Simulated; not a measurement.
# CHAlO (singlet): one geometry, many settings, part 2 of 2

Gaussian basis; the settings change from run to run. The steps go on from the part before.

## 5. BCCD(T)/STO-3G

in.yaml reads:

```yaml
crystal:
  periodic: [false, false, false]
  atoms:
    - {symbol: Al, position_ang: [0.000001, -0.162615, 2.220099]}
    - {symbol: C, position_ang: [-0.000032, -0.075678, 0.288964]}
    - {symbol: O, position_ang: [0.000003, -0.291771, -0.998684]}
    - {symbol: H, position_ang: [0.000028, 0.530064, -1.510380]}
basis:
  gaussian: {orbitals: STO-3G}
magnetization: {spin_polarized: false}
hamiltonian: {xc: {name: PBE}}
correlation: {method: bccd_t, electrons: outside_noble_gas}
accuracy: high
output: {forces: true}
```

The run is started by

```
$ dft run in.yaml --threads 1 --pin off --events-out ev --progress --plain --max-ram 2393MiB
```

Output:

```text
Functional definition: PBE
  name "PBE"
  cite "Perdew, Burke & Ernzerhof, Phys. Rev. Lett. 77, 3865 (1996) doi:10.1103/PhysRevLett.77.3865"
  parent pbe
  parameter kappa = 0.804
  parameter beta = 0.06672455060314922
  exchange = pbe_x(kappa = kappa, mu = beta*pi^2/3)
  correlation = pbe_c(beta = beta)
347 factors; integrals over basis functions are off by at most 7.8e-9 eV
mean field evaluation 1: about -9560.5420 eV, gradient 2.4e1 eV
mean field evaluation 2: about -9560.5026 eV, gradient 2.4e1 eV
mean field evaluation 4: about -9562.0653 eV, gradient 9.7e0 eV
mean field evaluation 8: about -9562.4479 eV, gradient 1.5e-1 eV
mean field evaluation 16: about -9562.4480 eV, gradient 3.2e-5 eV
mean field evaluation 32: about -9562.4080 eV, gradient 2.7e0 eV
mean field -9562.44801109 eV, -351.4134827476 hartree, gradient 1.1e-8 eV, S^2 0.000000; 1 other end points of the search recorded, 0 dependent functions left out; unrestricted orbitals would lower it
unrestricted determinant -9541.77346727 eV, -350.6537072757 hartree, S^2 0.9269
7 core orbitals not correlated: weight in the atoms' cores, before any rotation towards them, 0.999 or more for the frozen orbitals, at most 0.000 for the correlated occupied ones
reference -9540.09132018 eV, -350.5918895104 hartree; 7, 7 occupied and 6, 6 virtual orbitals, 347 factors
second order -3.74388142 eV of doubles, -0.55653942 eV of singles
cycle   1  -4.08749183 eV  change    1.8e-1 eV  update   1.3e-1
cycle   2  -4.39231456 eV  change   -3.0e-1 eV  update   4.5e-2
cycle   3  -4.50349702 eV  change   -1.1e-1 eV  update   1.8e-2
cycle   4  -4.51239829 eV  change   -8.9e-3 eV  update   7.0e-3
cycle   5  -4.51542679 eV  change   -3.0e-3 eV  update   5.0e-3
cycle   6  -4.51665458 eV  change   -1.2e-3 eV  update   3.3e-3
cycle   7  -4.51830663 eV  change   -1.7e-3 eV  update   1.6e-3
cycle   8  -4.51895606 eV  change   -6.5e-4 eV  update   6.6e-4
cycle   9  -4.51887801 eV  change    7.8e-5 eV  update   2.8e-4
cycle  10  -4.51887911 eV  change   -1.1e-6 eV  update   1.2e-4
cycle  11  -4.51889353 eV  change   -1.4e-5 eV  update   5.9e-5
cycle  12  -4.51886007 eV  change    3.3e-5 eV  update   3.9e-5
cycle  13  -4.51888927 eV  change   -2.9e-5 eV  update   2.3e-5
cycle  14  -4.51889869 eV  change   -9.4e-6 eV  update   9.6e-6
cycle  15  -4.51889552 eV  change    3.2e-6 eV  update   3.3e-6
cycle  16  -4.51889588 eV  change   -3.6e-7 eV  update   1.5e-6
cycle  17  -4.51889376 eV  change    2.1e-6 eV  update   6.8e-7
cycle  18  -4.51889352 eV  change    2.5e-7 eV  update   3.3e-7
cycle  19  -4.51889347 eV  change    4.3e-8 eV  update   2.1e-7
cycle  20  -4.51889336 eV  change    1.1e-7 eV  update   1.3e-7
cycle  21  -4.51889332 eV  change    4.4e-8 eV  update   7.3e-8
cycle  22  -4.51889320 eV  change    1.2e-7 eV  update   5.6e-8
cycle  23  -4.51889318 eV  change    1.9e-8 eV  update   3.8e-8
cycle  24  -4.51889278 eV  change    4.0e-7 eV  update   1.2e-7
cycle  25  -4.51889274 eV  change    3.4e-8 eV  update   6.7e-8
cycle  26  -4.51889268 eV  change    6.5e-8 eV  update   2.8e-8
cycle  27  -4.51889268 eV  change  -4.5e-10 eV  update   1.8e-8
cycle  28  -4.51889269 eV  change   -1.1e-8 eV  update   1.1e-8
cycle  29  -4.51889270 eV  change   -8.5e-9 eV  update   8.1e-9
cycle  30  -4.51889270 eV  change    3.3e-9 eV  update   6.0e-9
cycle  31  -4.51889270 eV  change   2.0e-10 eV  update   4.4e-9
cycle  32  -4.51889269 eV  change   8.7e-10 eV  update   3.2e-9
cycle  33  -4.51889270 eV  change   -1.2e-9 eV  update   2.2e-9
cycle  34  -4.51889269 eV  change   4.8e-10 eV  update   1.2e-9
perturbative correction -0.21168315 eV, -0.0077792123 hartree
the calculation of the forces begins
Total energy: -9544.82189603 eV, -350.7657349663 hartree
Atom 0 at     0.000001    -0.162615     2.220099 Å, force    -0.000010    -0.066800    -1.248792 eV/Å
Atom 1 at    -0.000032    -0.075678     0.288964 Å, force    -0.000061     0.609044     3.140334 eV/Å
Atom 2 at     0.000003    -0.291771    -0.998684 Å, force    -0.000044    -4.587233     0.563818 eV/Å
Atom 3 at     0.000028     0.530064    -1.510380 Å, force     0.000115     4.044989    -2.455360 eV/Å
Dipole moment:     0.000007     0.172490    -0.005376 e Å
```

Wall time 1.1 s (1 thread of AMD EPYC 9R45, shared host).

From the report: correlation -4.7306 eV; largest double amplitude 0.10.

## 6. BCCD(T) on UHF/cc-pVDZ

in.yaml reads:

```yaml
crystal:
  periodic: [false, false, false]
  atoms:
    - {symbol: Al, position_ang: [0.000001, -0.162615, 2.220099]}
    - {symbol: C, position_ang: [-0.000032, -0.075678, 0.288964]}
    - {symbol: O, position_ang: [0.000003, -0.291771, -0.998684]}
    - {symbol: H, position_ang: [0.000028, 0.530064, -1.510380]}
basis:
  gaussian: {orbitals: cc-pVDZ}
magnetization: {spin_polarized: true, initial_magnetization: 0}
correlation: {method: bccd_t, electrons: outside_noble_gas, diis_vectors: 4}
accuracy: high
scf: {lower_state_search: off}
```

Launched as before.

Output:

```text
Functional definition: HF
  name "HF"
  cite "Fock, Z. Phys. 61, 126 (1930) doi:10.1007/BF01340294"
  parent pbe
  exchange = exact_x
  correlation = 0
these checks for a lower state are left out or cut short: stability, starts, cluster_reference, orbital_swaps, neighbouring_geometries, increment
1043 factors; integrals over basis functions are off by at most 3.3e-9 eV
mean field evaluation 1: about -9661.4840 eV, gradient 1.4e1 eV
mean field evaluation 2: about -9661.4880 eV, gradient 1.4e1 eV
mean field evaluation 4: about -9662.6011 eV, gradient 2.2e0 eV
mean field evaluation 8: about -9662.6472 eV, gradient 2.4e-3 eV
mean field -9662.64715271 eV, -355.0957332845 hartree, gradient 2.2e-8 eV, S^2 0.000000; 0 other end points of the search recorded, 0 dependent functions left out
7 core orbitals not correlated: weight in the atoms' cores, before any rotation towards them, 1.000 or more for the frozen orbitals, at most 0.000 for the correlated occupied ones
reference -9662.64715271 eV, -355.0957332845 hartree; 7, 7 occupied and 37, 37 virtual orbitals, 1043 factors
second order -9.35890737 eV of doubles, -0.00000000 eV of singles
cycle   1  -9.73453839 eV  change   -3.8e-1 eV  update   1.1e-1
cycle   2  -10.09741570 eV  change   -3.6e-1 eV  update   4.4e-2
cycle   3  -10.22594988 eV  change   -1.3e-1 eV  update   3.0e-2
cycle   4  -10.21374359 eV  change    1.2e-2 eV  update   1.0e-2
cycle   5  -10.20627300 eV  change    7.5e-3 eV  update   4.9e-3
cycle   6  -10.20538358 eV  change    8.9e-4 eV  update   1.8e-3
cycle   7  -10.20511791 eV  change    2.7e-4 eV  update   9.0e-4
cycle   8  -10.20560448 eV  change   -4.9e-4 eV  update   5.1e-4
cycle   9  -10.20569637 eV  change   -9.2e-5 eV  update   3.2e-4
cycle  10  -10.20615018 eV  change   -4.5e-4 eV  update   1.7e-4
cycle  11  -10.20620066 eV  change   -5.0e-5 eV  update   7.8e-5
cycle  12  -10.20623111 eV  change   -3.0e-5 eV  update   4.3e-5
cycle  13  -10.20622633 eV  change    4.8e-6 eV  update   2.1e-5
cycle  14  -10.20621107 eV  change    1.5e-5 eV  update   9.9e-6
cycle  15  -10.20621210 eV  change   -1.0e-6 eV  update   5.6e-6
cycle  16  -10.20620912 eV  change    3.0e-6 eV  update   3.1e-6
cycle  17  -10.20621005 eV  change   -9.3e-7 eV  update   1.5e-6
cycle  18  -10.20621092 eV  change   -8.7e-7 eV  update   9.6e-7
cycle  19  -10.20621118 eV  change   -2.6e-7 eV  update   5.6e-7
cycle  20  -10.20621147 eV  change   -2.9e-7 eV  update   3.0e-7
cycle  21  -10.20621145 eV  change    1.4e-8 eV  update   1.3e-7
cycle  22  -10.20621146 eV  change   -2.2e-9 eV  update   8.7e-8
cycle  23  -10.20621144 eV  change    1.9e-8 eV  update   7.0e-8
cycle  24  -10.20621146 eV  change   -2.3e-8 eV  update   6.2e-8
cycle  25  -10.20621148 eV  change   -2.2e-8 eV  update   5.7e-8
cycle  26  -10.20621107 eV  change    4.2e-7 eV  update   1.6e-7
cycle  27  -10.20621123 eV  change   -1.6e-7 eV  update   8.0e-8
cycle  28  -10.20621120 eV  change    2.8e-8 eV  update   5.4e-8
cycle  29  -10.20621121 eV  change   -1.0e-8 eV  update   4.3e-8
cycle  30  -10.20621122 eV  change   -1.2e-8 eV  update   3.4e-8
cycle  31  -10.20621121 eV  change    9.3e-9 eV  update   2.6e-8
cycle  32  -10.20621121 eV  change  -4.1e-10 eV  update   2.0e-8
cycle  33  -10.20621120 eV  change    8.2e-9 eV  update   1.3e-8
cycle  34  -10.20621120 eV  change   -2.3e-9 eV  update   6.7e-9
cycle  35  -10.20621120 eV  change    2.2e-9 eV  update   3.7e-9
cycle  36  -10.20621120 eV  change  -6.7e-10 eV  update   2.0e-9
cycle  37  -10.20621120 eV  change  -1.1e-10 eV  update   1.1e-9
perturbative correction -0.40183729 eV, -0.0147672480 hartree
Total energy: -9673.25520120 eV, -355.4855718762 hartree
Checks for a lower state left out: stability, starts, cluster_reference, orbital_swaps, neighbouring_geometries, increment
```

Wall time 2.8 s (1 thread of AMD EPYC 9R45, shared host); peak memory 0.29 GiB.

From the report: ⟨S²⟩ of the determinant 0.000 (pure singlet: 0.00); correlation -10.6080 eV; largest double amplitude 0.09.

## 7. CISD/def2-SVPD

in.yaml reads:

```yaml
crystal:
  periodic: [false, false, false]
  atoms:
    - {symbol: Al, position_ang: [0.000001, -0.162615, 2.220099]}
    - {symbol: C, position_ang: [-0.000032, -0.075678, 0.288964]}
    - {symbol: O, position_ang: [0.000003, -0.291771, -0.998684]}
    - {symbol: H, position_ang: [0.000028, 0.530064, -1.510380]}
basis:
  gaussian: {orbitals: def2-SVPD}
hamiltonian: {pseudopotentials: {relativity: none}}
correlation: {active_space: {ras: {orbitals: [7, 0, 61], electrons: 14, max_holes: 2, max_particles: 2}, fixed_orbitals: true}}
```

The command is unchanged.

Output:

```text
Functional definition: HF
  name "HF"
  cite "Fock, Z. Phys. 61, 126 (1930) doi:10.1007/BF01340294"
  parent pbe
  exchange = exact_x
  correlation = 0
716 factors; integrals over basis functions are off by at most 1.2e-3 eV
mean field evaluation 1: about -9656.7198 eV, gradient 2.2e1 eV
mean field evaluation 2: about -9656.7243 eV, gradient 2.2e1 eV
mean field evaluation 4: about -9658.0026 eV, gradient 3.2e0 eV
mean field evaluation 8: about -9658.0513 eV, gradient 1.3e-1 eV
mean field evaluation 16: about -9657.4192 eV, gradient 4.6e0 eV
mean field evaluation 32: about -9656.6186 eV, gradient 5.1e0 eV
mean field -9658.05153383 eV, -354.9268474057 hartree, gradient 3.4e-6 eV, S^2 0.000000; 5 other end points of the search recorded, 0 dependent functions left out
reference -9658.05153383 eV, -354.9268474057 hartree; 14, 14 occupied and 61, 61 virtual orbitals, 716 factors
state -9667.38497197 eV, -355.2698449310 hartree
Total energy: -9667.38497197 eV, -355.2698449310 hartree
```

Run time: 4.6 s. Hardware: 1 thread of AMD EPYC 9R45, shared host; peak memory 0.33 GiB.

From the report: 260,044 determinants.

## 8. The runs in one table

 † marks a result that the program doubts.

| level | correlated | functions | energy (eV) | time |
| --- | --- | --- | --- | --- |
| HF/cc-pVDZ |  | 51 | -9662.6471 | 0.12 s |
| MP2 on RHF/cc-pVDZ | outside noble gas | 51 | -9672.0061 | 0.78 s |
| MRCISD+Q(2,3)/STO-3G (relativity set) † | all | 20 | -9555.6285 | 0.54 s |
| BCCD(T)/STO-3G (on PBE orbitals) | outside noble gas | 20 | -9544.8219 | 1.1 s |
| BCCD(T) on UHF/cc-pVDZ | outside noble gas | 51 | -9673.2552 | 2.8 s |
| CISD/def2-SVPD | outside noble gas | 75 | -9667.3850 | 4.6 s |

## 9. What came out

This closing draws on all 2 parts.

| quantity | value |
| --- | --- |
| runs | 6 |
| quickest | HF/cc-pVDZ, 0.12 s |
| slowest | CISD/def2-SVPD, 4.6 s |

Total energies in different bases, with other cores or another treatment of relativity can't be set against each other. CISD/def2-SVPD took 38 times as long as HF/cc-pVDZ; the jobs differ in more than the method.
